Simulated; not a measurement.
With PBE (plane waves, PAW), V in the bcc (W type) structure (Im-3m) relaxes to a = 2.997 Å.

Electronic character: metallic (no gap). The magnetic state found is non-magnetic (starting moments vanished).

Measured, for comparison: a (Å) 3.021 [static lattice; 0 K; as given in Daniel Mejia-Rodriguez, S. B. Trickey, Physical review. B. (2018), arXiv:1807.09216] against 2.997. The calculation is for a static lattice.

The cell was relaxed with PBE under the symmetry of its start. The workflow began spin-polarised and lost its moments.

Potentials: the earlier of the program's two PAW sets.
